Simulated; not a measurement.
For zinc-blende GaAs, PBEsol (plane waves, PAW) gives:

* **equilibrium lattice constant a**: 5.659 Å
* **enthalpy of formation**: -0.317 eV/atom

Question: What does r²SCAN+rVV10 (PAW) give for the same quantities?

Answer: 
- lattice constant a: 5.647 Å (decreases by 0.2 %)
- formation enthalpy: -0.440 eV/atom (moves by -0.123 eV/atom)

For comparison: lattice constant a 5.64 Å (measured, static lattice: zero-point anharmonic expansion removed; as tabulated in Mejia-Rodriguez and Trickey (2018), arXiv:1807.09216); formation enthalpy -0.37 eV/atom (measured, 298 K, not corrected to a static lattice, our sources range from -0.384 to -0.368; as tabulated in Zhang et al. (2018), doi:10.1038/s41524-018-0065-z).

Changes are worked out from the printed values.

Unless a cell is named, each level is at its own relaxed cell (PBEsol 22.65, r²SCAN+rVV10 22.51 Å³/atom).

The program's density-functional and Hartree–Fock values are scalar-relativistic unless marked +SOC, with PAW data made under PBE.
